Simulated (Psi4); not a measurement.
# PBE0/def2-TZVP run of C2H3N (acetonitrile)

What is the energy change on altering one bond length of C2H3N (acetonitrile) at PBE0/def2-TZVP? 

Program for the calculation: Psi4 1.11.

**What was measured.**

From NIST CCCBDB, for the gas: dipole moment 3.92 D.

The runs below are set against these values where they give the same quantity.

### 1 The structure to begin with

The species is C2H3N (6 atoms), meant as a singlet with charge 0. As SMILES, `CC#N`. The shape is that of a PBE0-D4/def2-TZVP optimisation.

Bond lengths: C1–C2 1.449 Å, C2–N3 1.149 Å, C1–H4 1.091 Å, C1–H5 1.091 Å, C1–H6 1.091 Å. Angles: C1–C2–N3 180.0°, C2–C1–H4 110.1°, C2–C1–H5 110.1°, C2–C1–H6 110.1°, H4–C1–H5 108.8°, H4–C1–H6 108.8°, H5–C1–H6 108.8°.

### 2 Energy and gradient at PBE0/def2-TZVP

Contents of input.inp:

```
memory 2200 mb

molecule mol {
  0 1
  C     -0.53089966     0.63362517    -0.40491162
  C      1.04864682    -1.25139554     0.79988327
  N      2.30094943    -2.74607442     1.75496975
  H      0.21943500     1.10125680    -2.26735010
  H     -2.45101258    -0.08494319    -0.62213563
  H     -0.58711901     2.34751228     0.73954432
  units au
  symmetry c1
  no_reorient
  no_com
}

set {
  puream               true
  e_convergence        1e-09
  d_convergence        1e-08
  scf_type             pk
  dft_radial_points    99
  dft_spherical_points 590
}

result, w = gradient('pbe0/def2-TZVP', return_wfn=True)
oeprop(w, 'LOWDIN_CHARGES', 'DIPOLE', 'MAYER_INDICES', title='PBE0')
```

Launch:

```sh
$ psi4 input.inp input.out -n 1
```

input.out:

```text
[...]
  Running in c1 symmetry.
[...]
  Nuclear repulsion =   58.755196711164928
[...]
  Multiplicity = 1
[...]
  Nalpha       = 11
  Nbeta        = 11
[...]
    Number of basis functions: 111
[...]
   @RKS iter   1:  -132.41021579247899   -4.77102e-01   6.38112e-03 DIIS/ADIIS
[...]
   @RKS iter  10:  -132.64141696219070   -6.48015e-12   2.30260e-09 DIIS
[...]
    Orbital Energies [Eh]
    ---------------------
    Doubly Occupied:
       1A    -14.379911     2A    -10.275890     3A    -10.264279
       4A     -0.937202     5A     -0.804929     6A     -0.535865
       7A     -0.483450     8A     -0.483449     9A     -0.379977
      10A     -0.348163    11A     -0.348162
[...]
  @RKS Final Energy:  -132.64141696219070
   => Energetics <=
    Nuclear Repulsion Energy =             58.7551967111649276
    One-Electron Energy =                -294.1885597171166182
    Two-Electron Energy =                 116.9534038938534906
    DFT Exchange-Correlation Energy =     -14.1614578500925141
    Empirical Dispersion Energy =           0.0000000000000000
    VV10 Nonlocal Energy =                  0.0000000000000000
    Total Energy =                       -132.6414169621907035
[...]
  -Total Gradient:
     Atom            X                  Y                   Z
    ------   -----------------  -----------------  -----------------
       1        0.000035740929    -0.000038905538     0.000029311674
       2       -0.000000884903     0.000001537101    -0.000000174029
       3       -0.000068955025     0.000079471625    -0.000054181331
       4        0.000005550335    -0.000014924417     0.000018731168
       5        0.000021821572    -0.000008482262     0.000009136956
       6        0.000007032050    -0.000019117137    -0.000002572810
[...]
 Multipole Moments:
 ------------------------------------------------------------------------------------
     Multipole            Electronic (a.u.)      Nuclear  (a.u.)        Total (a.u.)
 ------------------------------------------------------------------------------------
 L = 1.  Multiply by 2.5417464519 to convert [e a0] to [Debye]
 Dipole X            :        -17.3057752           16.3944324           -0.9113428
 Dipole Y            :         20.6529611          -19.5653173            1.0876439
 Dipole Z            :        -13.1997719           12.5046767           -0.6950952
 Magnitude           :                                                    1.5800861
[...]
```

It took 17 s on 1 thread of Intel Xeon 6975P-C (Granite Rapids), shared host; peak memory 0.83 GiB.

### 3 The distorted shape, same level

Contents of c2h3n.dat:

```
memory 2200 MB

molecule mol {
  0 1
  C     -0.698877     0.834063    -0.533050
  C      0.554920    -0.662210     0.423280
  N      1.217610    -1.453160     0.928690
  H     -0.301817     1.081523    -1.518610
  H     -1.714957     0.453813    -0.648000
  H     -0.728627     1.741013     0.072570
  symmetry c1
  no_reorient
  no_com
}

set {
  basis def2-TZVP
  puream true
  e_convergence 1e-09
  d_convergence 1e-08
  scf_type pk
  dft_radial_points 99
  dft_spherical_points 590
}

gradient('pbe0')
print_variables()
```

Launch:

```sh
$ psi4 -i c2h3n.dat -o c2h3n.out -n 1
```

c2h3n.out:

```text
[...]
  Running in c1 symmetry.
[...]
  Nuclear repulsion =   50.784985523722156
[...]
  Multiplicity = 1
[...]
  Nalpha       = 11
  Nbeta        = 11
[...]
    Number of basis functions: 111
[...]
   @RKS iter   1:  -132.30769378066321   -8.24348e-01   6.39488e-03 DIIS/ADIIS
[...]
   @RKS iter  11:  -132.52766837689865   -1.81899e-12   2.56192e-09 DIIS
[...]
    Orbital Energies [Eh]
    ---------------------
    Doubly Occupied:
       1A    -14.377808     2A    -10.335809     3A    -10.275541
       4A     -0.925753     5A     -0.765407     6A     -0.476035
       7A     -0.476034     8A     -0.455412     9A     -0.361781
      10A     -0.352577    11A     -0.352577
[...]
  @RKS Final Energy:  -132.52766837689865
   => Energetics <=
    Nuclear Repulsion Energy =             50.7849855237221561
    One-Electron Energy =                -278.2885396635246025
    Two-Electron Energy =                 108.9963931283828487
    DFT Exchange-Correlation Energy =     -14.0205073654790517
    Empirical Dispersion Energy =           0.0000000000000000
    VV10 Nonlocal Energy =                  0.0000000000000000
    Total Energy =                       -132.5276683768986459
[...]
 Multipole Moments:
 ------------------------------------------------------------------------------------
     Multipole            Electronic (a.u.)      Nuclear  (a.u.)        Total (a.u.)
 ------------------------------------------------------------------------------------
 L = 1.  Multiply by 2.5417464519 to convert [e a0] to [Debye]
 Dipole X            :        -10.4921214            9.2863542           -1.2057672
 Dipole Y            :         12.5215819          -11.0825880            1.4389939
 Dipole Z            :         -8.0026887            7.0830148           -0.9196739
 Magnitude           :                                                    2.0905449
[...]
  -Total Gradient:
     Atom            X                  Y                   Z
    ------   -----------------  -----------------  -----------------
       1       -0.020533118298     0.024510717805    -0.015657973212
       2        0.058198548230    -0.069454412895     0.044390499140
       3       -0.005429963630     0.006479597952    -0.004141966751
       4       -0.012769551806     0.012856164148    -0.005486082911
       5       -0.008103295994     0.014928383935    -0.008360802131
       6       -0.011362315129     0.010679186421    -0.010743451166
[...]
```

Run time: 18 s. Hardware: 1 thread of Intel Xeon 6975P-C (Granite Rapids), shared host; peak memory 0.81 GiB.

### 4 Outcome

Level: PBE0/def2-TZVP.

| quantity | value |
| --- | --- |
| first shape: total energy | -132.64142 Eh |
| first shape: dipole moment | 4.02 D |
| first shape: HOMO energy | -9.47 eV |
| first shape: LUMO energy | 0.85 eV |
| first shape: HOMO–LUMO gap | 10.33 eV |
| first shape: largest force on an atom | 0.006 eV/Å |
| distorted shape: total energy | -132.52767 Eh |
| distorted shape: dipole moment | 5.31 D |
| distorted shape: HOMO energy | -9.59 eV |
| distorted shape: LUMO energy | -2.81 eV |
| distorted shape: HOMO–LUMO gap | 6.78 eV |
| distorted shape: largest force on an atom | 5.189 eV/Å |
| energy change with the C1–C2 bond stretched from 1.449 to 2.174 Å | 3.095 eV |

In words: With the C1–C2 bond stretched from 1.449 to 2.174 Å the energy rises by 3.10 eV (299 kJ/mol). Experiment gives 3.92 D for the dipole moment (NIST CCCBDB), so the computed value is 0.10 D (2.5 %) too high.
